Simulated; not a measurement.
According to PBE (plane waves, PAW), KI in the rock salt structure (Fm-3m) relaxes to a = 7.182 Å. K has 6 nearest neighbours from 3.59 Å (octahedral); I has 6 nearest neighbours from 3.59 Å (octahedral). Against the elements it lies at -1.50 eV/atom, with no fitted shifts.

It is gapped at this level: 3.86 eV (direct). The valence maximum lies at Γ and the conduction minimum at Γ. HSE06 on the same cell gives 4.84 eV. Gap from PBE with spin–orbit coupling: 3.54 eV. Electrons at the band edge weigh 0.34 mₑ (isotropic).

An equation-of-state fit gives a bulk modulus of 10.6 GPa. The relaxed-ion elastic constants in GPa are C11 = 24.1, C12 = 3.8, C44 = 3.8. The elastic constants imply a Debye temperature near 127 K. Perturbation theory gives ε∞ = 2.80. Letting the ions move raises it to ε0 = 5.88. Born charges are K +1.16, I -1.16 e. The phonon dispersion is stable (no imaginary branch). Without the LO–TO term the highest mode at Γ lies at 2.63 THz. Bader charges are K +0.82, I -0.82 e.

Measured, for comparison: gap (eV) 6.10 [temperature not stated; as given in arXiv:cond-mat/9809176] against 3.86 (3.54 with spin–orbit coupling); HSE06 4.84; B₀ (GPa) 12.7 [0 K or low temperature; 4 K; as given in Klaus Doll, Hermann Stoll, Physical review. B, Condensed matter (1998), arXiv:cond-mat/9801031] against 10.6; ε∞ 2.65 [room temperature; 297 K; as given in H. H. Li, Journal of Physical and Chemical Reference Data (1976), doi:10.1063/1.555536] against 2.80. The calculation is for a static lattice.

Symmetry was held in the PBE relaxation. The references are the lowest solids computed at this level, not always the standard phases. Scalar-relativistic: spin–orbit coupling is off unless named, which matters more the heavier the elements.

Potentials: the later of the program's two PAW sets.
